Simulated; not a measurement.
# Data sheet: SiNi3 (DFT)

SiNi3:
```cif
data_Ni3Si
_chemical_formula_sum 'Si1 Ni3'
_space_group_name_H-M_alt 'P 1'
_space_group_IT_number 1
_cell_length_a 3.46098
_cell_length_b 3.46098
_cell_length_c 3.46098
_cell_angle_alpha 90.000
_cell_angle_beta 90.000
_cell_angle_gamma 90.000
loop_
_space_group_symop_operation_xyz
  'x, y, z'
loop_
_atom_site_label
_atom_site_type_symbol
_atom_site_fract_x
_atom_site_fract_y
_atom_site_fract_z
_atom_site_occupancy
Si1 Si 0.00000 0.00000 0.00000 1
Ni1 Ni 0.00000 0.50000 0.50000 1
Ni2 Ni 0.50000 0.00000 0.50000 1
Ni3 Ni 0.50000 0.50000 0.00000 1
```

Space group Pm-3m (No. 221), Cu3Au type; conventional cell a = b = c = 3.4610 Å, α = β = γ = 90.00°.

Method: DFT-PBEsol with PAW potentials. Structure relaxed to zero pressure with the same functional. Other levels are named where they apply.

### Cell and energy

* **Volume per atom**: 10.36 Å³
* **Density**: 8.18 g/cm³
* **Formation energy from the elements (no fitted shifts)**: -0.53 eV/atom

### Electronic structure

- Electronic character = metallic (no gap)
- Density of states at the Fermi level = 0.51 states/eV per atom (mean over ±0.08 eV)

### Magnetism

Magnetic order: non-magnetic (starting moments vanished)

### Mechanics

* **Bulk modulus (Birch–Murnaghan fit)**: 2400 kbar
* **Pressure derivative B′**: 4.7
* **Elastic constants (relaxed ions, GPa)**: C11 = 360, C12 = 181, C44 = 148
* **Mechanical stability**: stable (all eigenvalues of C positive)
* **Hill bulk and shear moduli**: 240 and 121 GPa
* **Young's modulus**: 311 GPa
* **Poisson's ratio**: 0.28
* **Debye temperature from the elastic constants**: 585 K

### Phonons

- Highest zone-centre frequency = 337 cm⁻¹
- Zone-centre stability = no imaginary mode at Γ

Measured values beside these (the calculation is for a static lattice, so differences also hold thermal and zero-point effects unless the basis says static lattice):

| quantity | measured | PBEsol | basis and source |
|---|---|---|---|
| a (Å) | 3.510 | 3.461 | temperature not stated; as given in Metallic Nickel Silicides: Experiments and Theory for NiSi and First Principles Calculations for Other Phases, arXiv:1602.05840 |

The PBEsol relaxation kept the symmetry of its start. The workflow began spin-polarised and lost its moments. As this level gives no gap, shear constants depend on the k-mesh and smearing (Fermi–Dirac, 0.1 eV here). As this level gives no gap, phonon frequencies hold no LO–TO term and depend on the k-mesh and smearing (Fermi–Dirac, 0.1 eV here). The references are the lowest solids computed at this level, not always the standard phases.

Potentials: the later of the program's two PAW sets.
